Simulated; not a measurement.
In r²SCAN in a plane-wave PAW code, W in the bcc (W type) structure (Im-3m) relaxes to a = 3.168 Å.

Electronic character: metallic (no gap).

Measured, for comparison: a (Å) 3.160 [static lattice; 0 K; as given in Daniel Mejia-Rodriguez, S. B. Trickey, Physical review. B. (2018), arXiv:1807.09216] against 3.168. The calculation is for a static lattice.

Symmetry was held in the r²SCAN relaxation. The run is not spin-polarised. Spin–orbit coupling is left out wherever it is not named.

Potentials: the later of the program's two PAW sets.
